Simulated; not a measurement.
# CH₅Al (triplet): correlated methods under varied settings at distance Al1–H4 along a hydrogen transfer = 1.916 Å

Aim: run CH₅Al (triplet) at one geometry under a spread of methods and options, and see what each costs and gives.

The runs use an electronic-structure code, Gaussian basis; the settings change from run to run.

10 further runs of the same task are left out: 1 for a mislabelled method, 7 that didn't finish, 2 set aside as unsound or not needed.

**1. What is computed**

The geometry derives from fragments relaxed apart (PBE0/def2-TZVP) and kept rigid, so it is no stationary point. A hydrogen atom is moved between rigid fragments.

7 atoms, charge 0, spin multiplicity 3.

Atoms are counted from 1 here; the program's logs count them from 0.

Bond lengths: Al1–H2 1.586 Å, Al1–H3 1.586 Å, Al1–H4 1.916 Å, C5–H6 1.079 Å, C5–H7 1.079 Å. Angles: H2–Al1–H3 120.0°, H2–Al1–H4 120.0°, H3–Al1–H4 120.0°, H6–C5–H7 134.8°.

**2. BCCD on UHF/cc-pVDZ**

Input file in.yaml:

```yaml
crystal:
  periodic: [false, false, false]
  atoms:
    - {symbol: Al, position_ang: [-1.124591, 0.000000, 0.000000]}
    - {symbol: H, position_ang: [-1.917514, 1.373384, 0.000000]}
    - {symbol: H, position_ang: [-1.917514, -1.373384, 0.000000]}
    - {symbol: H, position_ang: [0.791409, 0.000000, 0.000000]}
    - {symbol: C, position_ang: [2.322409, 0.000000, 0.000000]}
    - {symbol: H, position_ang: [2.736877, 0.000000, 0.996161]}
    - {symbol: H, position_ang: [2.736877, 0.000000, -0.996161]}
basis:
  gaussian: {orbitals: cc-pVDZ}
magnetization: {spin_polarized: true, initial_magnetization: 2}
correlation: {method: bccd, electrons: outside_noble_gas, diis_vectors: 1}
scf: {omitted_lower_state_checks: [cluster_reference]}
```

Command:

```bash
$ dft run in.yaml --threads 1 --pin off --events-out ev --progress --plain --max-ram 2393MiB
```

The program printed:

```text
Functional definition: HF
  name "HF"
  cite "Fock, Z. Phys. 61, 126 (1930) doi:10.1007/BF01340294"
  parent pbe
  exchange = exact_x
  correlation = 0
these checks for a lower state are left out or cut short: cluster_reference
527 factors; integrals over basis functions are off by at most 1.6e-3 eV
mean field evaluation 1: about -7686.4761 eV, gradient 1.2e1 eV
mean field evaluation 2: about -7686.4769 eV, gradient 1.2e1 eV
mean field evaluation 4: about -7687.9497 eV, gradient 2.2e0 eV
mean field evaluation 8: about -7688.0602 eV, gradient 4.1e-3 eV
mean field evaluation 16: about -7682.9003 eV, gradient 1.5e-2 eV
mean field evaluation 32: about -7682.8995 eV, gradient 2.0e-2 eV
mean field -7688.06015764 eV, -282.5309996390 hartree, gradient 3.0e-6 eV, S^2 2.070183; 3 other end points of the search recorded, 0 dependent functions left out
6 core orbitals not correlated: weight in the atoms' cores, before any rotation towards them, 1.000 or more for the frozen orbitals, at most 0.000 for the correlated occupied ones
reference -7688.06015764 eV, -282.5309996390 hartree; 7, 5 occupied and 44, 46 virtual orbitals, 527 factors
second order -5.00790972 eV of doubles, -0.00000000 eV of singles
cycle   1  -5.88852921 eV  change   -8.8e-1 eV  update   7.2e-2
cycle   2  -6.23524205 eV  change   -3.5e-1 eV  update   3.2e-2
cycle   3  -6.26532385 eV  change   -3.0e-2 eV  update   1.4e-2
cycle   4  -6.26560069 eV  change   -2.8e-4 eV  update   6.9e-3
cycle   5  -6.26004491 eV  change    5.6e-3 eV  update   3.2e-3
cycle   6  -6.25791143 eV  change    2.1e-3 eV  update   1.7e-3
cycle   7  -6.25679959 eV  change    1.1e-3 eV  update   9.3e-4
cycle   8  -6.25670822 eV  change    9.1e-5 eV  update   4.5e-4
cycle   9  -6.25656053 eV  change    1.5e-4 eV  update   2.4e-4
cycle  10  -6.25651730 eV  change    4.3e-5 eV  update   1.3e-4
cycle  11  -6.25646362 eV  change    5.4e-5 eV  update   7.2e-5
cycle  12  -6.25644499 eV  change    1.9e-5 eV  update   4.5e-5
cycle  13  -6.25642695 eV  change    1.8e-5 eV  update   2.9e-5
cycle  14  -6.25641879 eV  change    8.2e-6 eV  update   1.9e-5
cycle  15  -6.25641262 eV  change    6.2e-6 eV  update   1.3e-5
cycle  16  -6.25640992 eV  change    2.7e-6 eV  update   8.5e-6
cycle  17  -6.25640784 eV  change    2.1e-6 eV  update   5.7e-6
Total energy: -7694.31656548 eV, -282.7609183862 hartree
Checks for a lower state left out: cluster_reference
```

It took 2.7 s on 1 thread of Arm Neoverse V1, shared host.

From the report: ⟨S²⟩ of the determinant 2.070 (pure triplet: 2.00); correlation -6.2564 eV; largest double amplitude 0.04.

**3. CCSD(T) on ROHF/cc-pVDZ**

Edit in.yaml of step 2 so:

```diff
@@ -12,4 +12,4 @@
   gaussian: {orbitals: cc-pVDZ}
-magnetization: {spin_polarized: true, initial_magnetization: 2}
-correlation: {method: bccd, electrons: outside_noble_gas, diis_vectors: 1}
-scf: {omitted_lower_state_checks: [cluster_reference]}
+magnetization: {spin_polarized: false, initial_magnetization: 2}
+correlation: {method: ccsd_t, electrons: valence}
+scf: {lower_state_search: off}
```

The command is unchanged.

The program printed:

```text
Functional definition: HF
  name "HF"
  cite "Fock, Z. Phys. 61, 126 (1930) doi:10.1007/BF01340294"
  parent pbe
  exchange = exact_x
  correlation = 0
these checks for a lower state are left out or cut short: stability, starts, cluster_reference, orbital_swaps, neighbouring_geometries, increment
527 factors; integrals over basis functions are off by at most 1.6e-3 eV
mean field evaluation 1: about -7686.4248 eV, gradient 1.4e1 eV
mean field evaluation 2: about -7686.4255 eV, gradient 1.4e1 eV
mean field evaluation 4: about -7687.5854 eV, gradient 2.4e0 eV
mean field evaluation 8: about -7687.6439 eV, gradient 2.2e-1 eV
mean field -7687.64708213 eV, -282.5158193938 hartree, gradient 2.1e-6 eV, S^2 2.000000; 0 other end points of the search recorded, 0 dependent functions left out
6 core orbitals not correlated: weight in the atoms' cores, before any rotation towards them, 1.000 or more for the frozen orbitals, at most 0.000 for the correlated occupied ones
reference -7687.64708213 eV, -282.5158193938 hartree; 7, 5 occupied and 44, 46 virtual orbitals, 527 factors
second order -5.27917885 eV of doubles, -0.19002600 eV of singles
cycle   1  -6.31038921 eV  change   -8.3e-1 eV  update   7.2e-2
cycle   2  -6.63848036 eV  change   -3.3e-1 eV  update   3.0e-2
cycle   3  -6.66646952 eV  change   -2.8e-2 eV  update   1.2e-2
cycle   4  -6.66706663 eV  change   -6.0e-4 eV  update   5.8e-3
cycle   5  -6.66718805 eV  change   -1.2e-4 eV  update   2.3e-3
cycle   6  -6.66722282 eV  change   -3.5e-5 eV  update   7.6e-4
cycle   7  -6.66734781 eV  change   -1.2e-4 eV  update   2.7e-4
cycle   8  -6.66738659 eV  change   -3.9e-5 eV  update   1.0e-4
cycle   9  -6.66736999 eV  change    1.7e-5 eV  update   4.1e-5
cycle  10  -6.66736334 eV  change    6.6e-6 eV  update   1.3e-5
perturbative correction -0.13720945 eV, -0.0050423544 hartree
Total energy: -7694.45165492 eV, -282.7658828317 hartree
Checks for a lower state left out: stability, starts, cluster_reference, orbital_swaps, neighbouring_geometries, increment
```

Wall time 1.5 s (1 thread of Arm Neoverse V1, shared host).

From the report: correlation -6.8046 eV; T1 0.030; largest double amplitude 0.05.

**4. HF/6-31G***

Edit in.yaml of step 3 so:

```diff
@@ -11,5 +11,7 @@
 basis:
-  gaussian: {orbitals: cc-pVDZ}
-magnetization: {spin_polarized: false, initial_magnetization: 2}
-correlation: {method: ccsd_t, electrons: valence}
+  gaussian: {orbitals: "6-31G*"}
+magnetization: {spin_polarized: true, initial_magnetization: 2}
+hamiltonian: {xc: hf}
+accuracy: high
 scf: {lower_state_search: off}
+output: {forces: true, orbitals: {seedname: orbitals}}
```

Launched as before.

The program printed:

```text
Functional definition: HF
  name "HF"
  cite "Fock, Z. Phys. 61, 126 (1930) doi:10.1007/BF01340294"
  parent pbe
  exchange = exact_x
  correlation = 0
these checks for a lower state are left out or cut short: stability, starts, cluster_reference, orbital_swaps, neighbouring_geometries, increment
910 factors; integrals over basis functions are off by at most 3.6e-9 eV
mean field evaluation 1: about -7685.9802 eV, gradient 1.1e1 eV
mean field evaluation 2: about -7686.0055 eV, gradient 1.1e1 eV
mean field evaluation 4: about -7687.3742 eV, gradient 2.2e0 eV
mean field evaluation 8: about -7687.4779 eV, gradient 3.3e-3 eV
mean field evaluation 16: about -7687.4779 eV, gradient 1.5e-8 eV
mean field -7687.47790379 eV, -282.5096022047 hartree, gradient 1.5e-8 eV, S^2 2.071592; 0 other end points of the search recorded, 0 dependent functions left out
the calculation of the forces begins
reference -7687.47790379 eV, -282.5096022047 hartree; 13, 11 occupied and 31, 33 virtual orbitals, 910 factors
Total energy: -7687.47790379 eV, -282.5096022047 hartree
Atom 0 at    -1.124591     0.000000     0.000000 Å, force     0.604175     0.000000     0.000000 eV/Å
Atom 1 at    -1.917514     1.373384     0.000000 Å, force    -0.084076     0.037199     0.000000 eV/Å
Atom 2 at    -1.917514    -1.373384     0.000000 Å, force    -0.084076    -0.037199    -0.000000 eV/Å
Atom 3 at     0.791409     0.000000     0.000000 Å, force     0.432874     0.000000    -0.000000 eV/Å
Atom 4 at     2.322409     0.000000     0.000000 Å, force    -1.646809    -0.000000     0.000000 eV/Å
Atom 5 at     2.736877     0.000000     0.996161 Å, force     0.388956     0.000000    -0.490111 eV/Å
Atom 6 at     2.736877     0.000000    -0.996161 Å, force     0.388956    -0.000000     0.490111 eV/Å
Dipole moment:     0.096611    -0.000000     0.000000 e Å
Checks for a lower state left out: stability, starts, cluster_reference, orbital_swaps, neighbouring_geometries, increment
```

It took 0.93 s on 1 thread of Arm Neoverse V1, shared host.

From the report: ⟨S²⟩ of the determinant 2.072 (pure triplet: 2.00).

**5. CCSD on UHF/def2-mTZVP**

Edit in.yaml of step 4 so:

```diff
@@ -11,7 +11,4 @@
 basis:
-  gaussian: {orbitals: "6-31G*"}
+  gaussian: {orbitals: def2-mTZVP}
 magnetization: {spin_polarized: true, initial_magnetization: 2}
-hamiltonian: {xc: hf}
-accuracy: high
-scf: {lower_state_search: off}
-output: {forces: true, orbitals: {seedname: orbitals}}
+correlation: {method: ccsd, electrons: outside_noble_gas}
```

Same command.

The program printed:

```text
Functional definition: HF
  name "HF"
  cite "Fock, Z. Phys. 61, 126 (1930) doi:10.1007/BF01340294"
  parent pbe
  exchange = exact_x
  correlation = 0
550 factors; integrals over basis functions are off by at most 1.2e-3 eV
mean field evaluation 1: about -7686.2700 eV, gradient 1.3e1 eV
mean field evaluation 2: about -7686.3515 eV, gradient 1.3e1 eV
mean field evaluation 4: about -7688.0622 eV, gradient 2.5e0 eV
mean field evaluation 8: about -7688.2002 eV, gradient 8.7e-2 eV
mean field evaluation 16: about -7687.6936 eV, gradient 5.4e0 eV
mean field evaluation 32: about -7686.1888 eV, gradient 6.4e-2 eV
mean field -7688.20039468 eV, -282.5361532550 hartree, gradient 2.5e-6 eV, S^2 2.073614; 1 other end points of the search recorded, 0 dependent functions left out
determinant -7688.20039468 eV, -282.5361532550 hartree, with singles and doubles -7693.39085117 eV, -282.7268990128 hartree
determinant -7686.18908446 eV, -282.4622389678 hartree, with singles and doubles -7691.73879733 eV, -282.6661871541 hartree
6 core orbitals not correlated: weight in the atoms' cores, before any rotation towards them, 1.000 or more for the frozen orbitals, at most 0.000 for the correlated occupied ones
reference -7688.20039468 eV, -282.5361532550 hartree; 7, 5 occupied and 43, 45 virtual orbitals, 550 factors
second order -4.13343432 eV of doubles, -0.00000000 eV of singles
cycle   1  -5.17772996 eV  change   -1.5e-1 eV  update   2.1e-2
cycle   2  -5.19712308 eV  change   -1.9e-2 eV  update   6.7e-3
cycle   3  -5.20294245 eV  change   -5.8e-3 eV  update   2.3e-3
cycle   4  -5.20405758 eV  change   -1.1e-3 eV  update   8.0e-4
cycle   5  -5.20448750 eV  change   -4.3e-4 eV  update   3.9e-4
cycle   6  -5.20479172 eV  change   -3.0e-4 eV  update   1.8e-4
cycle   7  -5.20489689 eV  change   -1.1e-4 eV  update   6.7e-5
cycle   8  -5.20490763 eV  change   -1.1e-5 eV  update   2.5e-5
cycle   9  -5.20490128 eV  change    6.3e-6 eV  update   8.6e-6
Total energy: -7693.40529596 eV, -282.7274298491 hartree
```

It took 1.9 s on 1 thread of Arm Neoverse V1, shared host.

From the report: ⟨S²⟩ of the determinant 2.074 (pure triplet: 2.00); correlation -5.2049 eV; T1 0.021; largest double amplitude 0.04.

**6. CCSD(T) on UHF/6-31G***

Edit in.yaml of step 5 so:

```diff
@@ -11,4 +11,5 @@
 basis:
-  gaussian: {orbitals: def2-mTZVP}
+  gaussian: {orbitals: "6-31G*"}
 magnetization: {spin_polarized: true, initial_magnetization: 2}
-correlation: {method: ccsd, electrons: outside_noble_gas}
+correlation: {method: ccsd_t, electrons: outside_noble_gas, diis_vectors: 4}
+output: {forces: true}
```

The command is unchanged.

The program printed:

```text
Functional definition: HF
  name "HF"
  cite "Fock, Z. Phys. 61, 126 (1930) doi:10.1007/BF01340294"
  parent pbe
  exchange = exact_x
  correlation = 0
467 factors; integrals over basis functions are off by at most 9.0e-4 eV
mean field evaluation 1: about -7685.9926 eV, gradient 1.1e1 eV
mean field evaluation 2: about -7686.0095 eV, gradient 1.1e1 eV
mean field evaluation 4: about -7687.3744 eV, gradient 2.2e0 eV
mean field evaluation 8: about -7687.4779 eV, gradient 3.5e-3 eV
mean field evaluation 16: about -7687.3501 eV, gradient 2.2e0 eV
mean field evaluation 32: about -7685.3134 eV, gradient 3.0e0 eV
mean field evaluation 64: about -7685.4437 eV, gradient 3.6e-1 eV
mean field -7687.47788112 eV, -282.5096013714 hartree, gradient 2.6e-6 eV, S^2 2.071593; 1 other end points of the search recorded, 0 dependent functions left out
determinant -7687.47788112 eV, -282.5096013714 hartree, with singles and doubles -7692.57604149 eV, -282.6969553094 hartree
determinant -7685.46109516 eV, -282.4354858546 hartree, with singles and doubles -7690.97241106 eV, -282.6380229780 hartree
6 core orbitals not correlated: weight in the atoms' cores, before any rotation towards them, 1.000 or more for the frozen orbitals, at most 0.000 for the correlated occupied ones
reference -7687.47788112 eV, -282.5096013714 hartree; 7, 5 occupied and 31, 33 virtual orbitals, 467 factors
second order -4.02121156 eV of doubles, -0.00000000 eV of singles
cycle   1  -5.09837184 eV  change   -2.1e-4 eV  update   1.1e-3
cycle   2  -5.09879889 eV  change   -4.3e-4 eV  update   7.4e-4
cycle   3  -5.09894730 eV  change   -1.5e-4 eV  update   3.2e-4
cycle   4  -5.09896989 eV  change   -2.3e-5 eV  update   1.1e-4
cycle   5  -5.09907324 eV  change   -1.0e-4 eV  update   3.7e-5
cycle   6  -5.09914304 eV  change   -7.0e-5 eV  update   1.4e-5
cycle   7  -5.09918560 eV  change   -4.3e-5 eV  update   6.3e-6
cycle   8  -5.09918954 eV  change   -3.9e-6 eV  update   2.0e-6
cycle   9  -5.09918964 eV  change   -1.0e-7 eV  update   9.8e-7
perturbative correction -0.10674358 eV, -0.0039227543 hartree
the calculation of the forces begins
Total energy: -7692.68381434 eV, -282.7009158888 hartree
Atom 0 at    -1.124591     0.000000     0.000000 Å, force     0.574142    -0.000000    -0.000000 eV/Å
Atom 1 at    -1.917514     1.373384     0.000000 Å, force    -0.189157     0.242779    -0.000000 eV/Å
Atom 2 at    -1.917514    -1.373384     0.000000 Å, force    -0.189157    -0.242779    -0.000000 eV/Å
Atom 3 at     0.791409     0.000000     0.000000 Å, force     1.341442     0.000000     0.000000 eV/Å
Atom 4 at     2.322409     0.000000     0.000000 Å, force    -2.596549    -0.000000    -0.000000 eV/Å
Atom 5 at     2.736877     0.000000     0.996161 Å, force     0.529640     0.000000    -0.018724 eV/Å
Atom 6 at     2.736877     0.000000    -0.996161 Å, force     0.529640     0.000000     0.018724 eV/Å
Dipole moment:     0.064275     0.000000    -0.000000 e Å
```

Run time: 4 s. Hardware: 1 thread of Arm Neoverse V1, shared host.

From the report: ⟨S²⟩ of the determinant 2.072 (pure triplet: 2.00); correlation -5.2059 eV; T1 0.020; largest double amplitude 0.04.

**7. BCCD on ROHF/def2-mTZVP**

Edit in.yaml of step 6 so:

```diff
@@ -11,5 +11,5 @@
 basis:
-  gaussian: {orbitals: "6-31G*"}
-magnetization: {spin_polarized: true, initial_magnetization: 2}
-correlation: {method: ccsd_t, electrons: outside_noble_gas, diis_vectors: 4}
+  gaussian: {orbitals: def2-mTZVP}
+magnetization: {spin_polarized: false, initial_magnetization: 2}
+correlation: {method: bccd, electrons: valence}
 output: {forces: true}
```

Launched as before.

The program printed:

```text
Functional definition: HF
  name "HF"
  cite "Fock, Z. Phys. 61, 126 (1930) doi:10.1007/BF01340294"
  parent pbe
  exchange = exact_x
  correlation = 0
550 factors; integrals over basis functions are off by at most 1.2e-3 eV
mean field evaluation 1: about -7686.2433 eV, gradient 1.6e1 eV
mean field evaluation 2: about -7686.3216 eV, gradient 1.6e1 eV
mean field evaluation 4: about -7687.7064 eV, gradient 2.8e0 eV
mean field evaluation 8: about -7687.7664 eV, gradient 3.7e-1 eV
mean field evaluation 16: about -7687.7771 eV, gradient 1.8e-6 eV
mean field evaluation 32: about -7683.6200 eV, gradient 3.7e-2 eV
mean field evaluation 64: about -7684.8032 eV, gradient 4.6e0 eV
mean field evaluation 96: about -7685.8901 eV, gradient 7.7e-1 eV
mean field evaluation 128: about -7680.1584 eV, gradient 3.6e-2 eV
mean field evaluation 160: about -7687.7612 eV, gradient 4.5e-1 eV
mean field -7687.77711823 eV, -282.5205981324 hartree, gradient 1.8e-6 eV, S^2 2.000000; 6 other end points of the search recorded, 0 dependent functions left out
mean field evaluation 192: about -7688.0622 eV, gradient 2.5e0 eV
determinant -7687.77711823 eV, -282.5205981324 hartree, with singles and doubles -7693.39630905 eV, -282.7270995863 hartree
determinant -7685.89453524 eV, -282.4514144837 hartree, with singles and doubles -7691.75484168 eV, -282.6667767730 hartree
determinant -7683.62008846 eV, -282.3678301061 hartree, with singles and doubles -7688.97693331 eV, -282.5646905234 hartree
6 core orbitals not correlated: weight in the atoms' cores, before any rotation towards them, 1.000 or more for the frozen orbitals, at most 0.000 for the correlated occupied ones
reference -7687.77711823 eV, -282.5205981324 hartree; 7, 5 occupied and 43, 45 virtual orbitals, 550 factors
second order -4.40070506 eV of doubles, -0.19224582 eV of singles
cycle   1  -5.60673714 eV  change   -1.4e-1 eV  update   2.4e-2
cycle   2  -5.61550074 eV  change   -8.8e-3 eV  update   7.9e-3
cycle   3  -5.61833304 eV  change   -2.8e-3 eV  update   3.5e-3
cycle   4  -5.61733190 eV  change    1.0e-3 eV  update   1.6e-3
cycle   5  -5.61698598 eV  change    3.5e-4 eV  update   7.1e-4
cycle   6  -5.61682771 eV  change    1.6e-4 eV  update   2.7e-4
cycle   7  -5.61698355 eV  change   -1.6e-4 eV  update   1.1e-4
cycle   8  -5.61702233 eV  change   -3.9e-5 eV  update   4.5e-5
cycle   9  -5.61702072 eV  change    1.6e-6 eV  update   1.8e-5
cycle  10  -5.61702409 eV  change   -3.4e-6 eV  update   6.3e-6
cycle  11  -5.61702659 eV  change   -2.5e-6 eV  update   2.2e-6
cycle  12  -5.61702788 eV  change   -1.3e-6 eV  update   8.2e-7
the calculation of the forces begins
Total energy: -7693.39414611 eV, -282.7270200996 hartree
Atom 0 at    -1.124591     0.000000     0.000000 Å, force     0.505371    -0.000000    -0.000000 eV/Å
Atom 1 at    -1.917514     1.373384     0.000000 Å, force    -0.141484     0.179757     0.000000 eV/Å
Atom 2 at    -1.917514    -1.373384     0.000000 Å, force    -0.141484    -0.179757    -0.000000 eV/Å
Atom 3 at     0.791409     0.000000     0.000000 Å, force     1.301426     0.000000     0.000000 eV/Å
Atom 4 at     2.322409     0.000000     0.000000 Å, force    -2.433735    -0.000000     0.000000 eV/Å
Atom 5 at     2.736877     0.000000     0.996161 Å, force     0.454953     0.000000    -0.166894 eV/Å
Atom 6 at     2.736877     0.000000    -0.996161 Å, force     0.454953    -0.000000     0.166894 eV/Å
Dipole moment:     0.052841     0.000000     0.000000 e Å
```

Run time: 8.5 s. Hardware: 1 thread of Arm Neoverse V1, shared host; peak memory 0.28 GiB.

From the report: correlation -5.6170 eV; largest double amplitude 0.04.

(Continued in part 2 of 2.)
